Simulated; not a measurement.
# SiNH5 (singlet): one geometry, many settings at distance N1–H4 along a hydrogen transfer = 1.393 Å, part 2 of 2

Gaussian basis; the settings change from run to run. Earlier steps stand in the parts before.

## Step 8: CISD/cc-pVDZ

Contents of in.yaml:

```yaml
crystal:
  periodic: [false, false, false]
  atoms:
    - {symbol: N, position_ang: [-1.852590, 0.025300, -0.018825]}
    - {symbol: H, position_ang: [-2.149869, 0.993134, -0.018825]}
    - {symbol: H, position_ang: [-2.149869, -0.376999, 0.861435]}
    - {symbol: H, position_ang: [-0.459590, 0.025300, -0.018825]}
    - {symbol: Si, position_ang: [0.980410, 0.025300, -0.018825]}
    - {symbol: H, position_ang: [1.592591, -0.848984, 1.071187]}
    - {symbol: H, position_ang: [1.592591, -0.848984, -1.108837]}
basis:
  gaussian: {orbitals: cc-pVDZ}
correlation: {active_space: {ras: {orbitals: [7, 0, 44], electrons: 14, max_holes: 2, max_particles: 2}, fixed_orbitals: true}}
scf: {lower_state_search: full}
output: {forces: true}
```

On the command line:

```sh
> dft run in.yaml --threads 1 --pin off --events-out ev --progress --plain --max-ram 2393MiB
```

What it wrote:

```text
Functional definition: HF
  name "HF"
  cite "Fock, Z. Phys. 61, 126 (1930) doi:10.1007/BF01340294"
  parent pbe
  exchange = exact_x
  correlation = 0
534 factors; integrals over basis functions are off by at most 1.3e-3 eV
mean field evaluation 1: about -9413.8764 eV, gradient 3.6e1 eV
mean field evaluation 2: about -9413.8775 eV, gradient 3.6e1 eV
mean field evaluation 4: about -9417.5346 eV, gradient 3.1e0 eV
mean field evaluation 8: about -9417.6903 eV, gradient 2.6e-1 eV
mean field -9417.69146754 eV, -346.0937778915 hartree, gradient 2.7e-6 eV, S^2 0.000000; 0 other end points of the search recorded, 0 dependent functions left out
reference -9417.69146754 eV, -346.0937778915 hartree; 13, 13 occupied and 44, 44 virtual orbitals, 534 factors
state -9426.19465935 eV, -346.4062644270 hartree
the calculation of the forces begins
Total energy: -9426.19465935 eV, -346.4062644270 hartree
Atom 0 at    -1.852590     0.025300    -0.018825 Å, force     1.454611    -1.764752    -1.212268 eV/Å
Atom 1 at    -2.149869     0.993134    -0.018825 Å, force     0.701342     0.724563     0.290193 eV/Å
Atom 2 at    -2.149869    -0.376999     0.861435 Å, force     0.202559    -0.077996     0.611409 eV/Å
Atom 3 at    -0.459590     0.025300    -0.018825 Å, force    -6.697184     1.313358     0.320069 eV/Å
Atom 4 at     0.980410     0.025300    -0.018825 Å, force     5.089166    -0.471342    -0.067447 eV/Å
Atom 5 at     1.592591    -0.848984     1.071187 Å, force    -0.371385     0.162305     0.130200 eV/Å
Atom 6 at     1.592591    -0.848984    -1.108837 Å, force    -0.379109     0.113865    -0.072156 eV/Å
Dipole moment:    -0.061269     0.195750     0.267024 e Å
```

Run time: 5.5 s. Hardware: 1 thread of Arm Neoverse V2, shared host; peak memory 0.35 GiB.

From the report: 135,213 determinants.

## Step 9: BCCD on RHF/cc-pVDZ

in.yaml, as its differences from that of step 8:

```diff
@@ -12,4 +12,4 @@
   gaussian: {orbitals: cc-pVDZ}
-correlation: {active_space: {ras: {orbitals: [7, 0, 44], electrons: 14, max_holes: 2, max_particles: 2}, fixed_orbitals: true}}
-scf: {lower_state_search: full}
-output: {forces: true}
+magnetization: {spin_polarized: false}
+correlation: {method: bccd, electrons: outside_noble_gas}
+accuracy: high
```

Launched as before.

What it wrote:

```text
Functional definition: HF
  name "HF"
  cite "Fock, Z. Phys. 61, 126 (1930) doi:10.1007/BF01340294"
  parent pbe
  exchange = exact_x
  correlation = 0
1290 factors; integrals over basis functions are off by at most 3.6e-9 eV
mean field evaluation 1: about -9413.8717 eV, gradient 3.6e1 eV
mean field evaluation 2: about -9413.8755 eV, gradient 3.6e1 eV
mean field evaluation 4: about -9417.5345 eV, gradient 3.1e0 eV
mean field evaluation 8: about -9417.6903 eV, gradient 2.6e-1 eV
mean field evaluation 16: about -9414.8680 eV, gradient 3.4e1 eV
mean field -9417.69151586 eV, -346.0937796673 hartree, gradient 9.0e-8 eV, S^2 0.000000; 0 other end points of the search recorded, 0 dependent functions left out; unrestricted orbitals would lower it
mean field evaluation 32: about -9418.8706 eV, gradient 2.2e0 eV
unrestricted determinant -9418.99785691 eV, -346.1417868156 hartree, S^2 0.9198
6 core orbitals not correlated: weight in the atoms' cores, before any rotation towards them, 1.000 or more for the frozen orbitals, at most 0.000 for the correlated occupied ones
reference -9417.69151586 eV, -346.0937796673 hartree; 7, 7 occupied and 44, 44 virtual orbitals, 1290 factors
second order -8.47899460 eV of doubles, -0.00000000 eV of singles
cycle   1  -9.08369717 eV  change   -6.0e-1 eV  update   9.9e-2
cycle   2  -9.46249409 eV  change   -3.8e-1 eV  update   4.6e-2
cycle   3  -9.59102889 eV  change   -1.3e-1 eV  update   2.8e-2
cycle   4  -9.58516059 eV  change    5.9e-3 eV  update   1.3e-2
cycle   5  -9.58367304 eV  change    1.5e-3 eV  update   8.2e-3
cycle   6  -9.58463276 eV  change   -9.6e-4 eV  update   4.4e-3
cycle   7  -9.58151621 eV  change    3.1e-3 eV  update   2.6e-3
cycle   8  -9.58109236 eV  change    4.2e-4 eV  update   1.4e-3
cycle   9  -9.58185959 eV  change   -7.7e-4 eV  update   5.8e-4
cycle  10  -9.58151046 eV  change    3.5e-4 eV  update   3.0e-4
cycle  11  -9.58161411 eV  change   -1.0e-4 eV  update   1.7e-4
cycle  12  -9.58166351 eV  change   -4.9e-5 eV  update   8.5e-5
cycle  13  -9.58168779 eV  change   -2.4e-5 eV  update   4.2e-5
cycle  14  -9.58170880 eV  change   -2.1e-5 eV  update   1.4e-5
cycle  15  -9.58170580 eV  change    3.0e-6 eV  update   6.2e-6
cycle  16  -9.58170413 eV  change    1.7e-6 eV  update   2.6e-6
cycle  17  -9.58170535 eV  change   -1.2e-6 eV  update   1.3e-6
cycle  18  -9.58170537 eV  change   -1.6e-8 eV  update   4.9e-7
cycle  19  -9.58170569 eV  change   -3.2e-7 eV  update   1.8e-7
cycle  20  -9.58170581 eV  change   -1.2e-7 eV  update   7.9e-8
cycle  21  -9.58170584 eV  change   -3.7e-8 eV  update   6.0e-8
cycle  22  -9.58170579 eV  change    5.8e-8 eV  update   6.9e-8
cycle  23  -9.58170588 eV  change   -9.3e-8 eV  update   1.7e-7
cycle  24  -9.58170587 eV  change    4.9e-9 eV  update   5.7e-8
cycle  25  -9.58170590 eV  change   -2.6e-8 eV  update   2.9e-8
cycle  26  -9.58170590 eV  change    1.8e-9 eV  update   1.3e-8
cycle  27  -9.58170590 eV  change   -2.5e-9 eV  update   7.3e-9
cycle  28  -9.58170591 eV  change   -4.9e-9 eV  update   5.9e-9
cycle  29  -9.58170591 eV  change   -4.7e-9 eV  update   4.2e-9
cycle  30  -9.58170592 eV  change   -5.3e-9 eV  update   2.4e-9
cycle  31  -9.58170592 eV  change  -9.9e-10 eV  update  7.7e-10
Total energy: -9427.27322178 eV, -346.4459008650 hartree
```

Run time: 4 s. Hardware: 1 thread of Arm Neoverse V2, shared host.

From the report: correlation -9.5817 eV; largest double amplitude 0.23.

## Step 10: All runs side by side

```
                               level         correlated  functions  energy (eV)    time
                 BCCD on RHF/cc-pVDZ  outside noble gas         57   -9427.2732  0.93 s
CCSDT(Q)/STO-3G (on r2SCAN orbitals)  outside noble gas         19   -9311.0957     6 s
                   MP2 on RHF/6-31G*  outside noble gas         44   -9424.2873   1.3 s
                  CCSD on RHF/STO-3G                all         19   -9311.0826  0.18 s
                 CCSD on RHF/cc-pVDZ            valence         57   -9427.3006   2.3 s
                   CCSD on RHF/6-31G                all         32   -9421.7654   3.5 s
                        CISD/cc-pVDZ  outside noble gas         57   -9426.1947   5.5 s
                 BCCD on RHF/cc-pVDZ  outside noble gas         57   -9427.2732     4 s
```

## Step 11: Summary of results

What follows sums up all 2 parts.

```
quantity                                      value
    runs                                          8
quickest                 CCSD on RHF/STO-3G, 0.18 s
 slowest  CCSDT(Q)/STO-3G (on r2SCAN orbitals), 6 s
```

What this shows: Total energies in different bases, with other cores or another treatment of relativity can't be set against each other. CCSDT(Q)/STO-3G (on r2SCAN orbitals) took 34 times as long as CCSD on RHF/STO-3G; the jobs differ in more than the method.
